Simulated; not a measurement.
**Rock-salt SrO, band gap**

Reference value: 5.63 eV (measured, zero-point renormalisation of 326 meV (computed, non-adiabatic AHC, without the lattice-expansion part) added back here to the 80 K gap 5.3 eV; inputs from Miglio et al. (2020), arXiv:2011.12765).

**Question.** Which of these levels comes closest to the reference?
(A) LDA
(B) Hartree–Fock
(C) HSE06+SOC
(D) G0W0@HSE06

**Answer.** D, G0W0@HSE06

```
level (code)                value (eV)  error (eV)
---------------------  ---------------  ----------
LDA                      3.16       -2.47
HSE06+SOC     4.77 (indirect)       -0.86
Hartree–Fock            12.86       +7.23
G0W0@HSE06      6.05 ± 0.0007       +0.42
```

Of the ranked levels G0W0@HSE06 (+0.42 eV) comes nearest. Farthest off among them: Hartree–Fock (+7.23 eV). No level tried lands within 0.3 eV.

Density-functional gaps are differences of (generalised) Kohn–Sham levels of a static lattice; semilocal ones lie below quasiparticle gaps as a rule. Measured gaps hold zero-point and thermal shifts unless a correction is named. Levels without +SOC have no spin–orbit coupling; where heavier elements are present it shifts gaps, mostly down, and can invert bands.  A ± on a computed value is a rough bar: the spread of its extrapolation, a floor set from checks against published values, or a statistical error. G0W0@HSE06: GW on a hybrid start was not checked against another program. Values are at the measured cell. Cutoffs and k meshes differ between the levels. The program's density-functional and Hartree–Fock values are scalar-relativistic unless marked +SOC, with PAW data made under PBE.

Differences are worked out from the printed values.
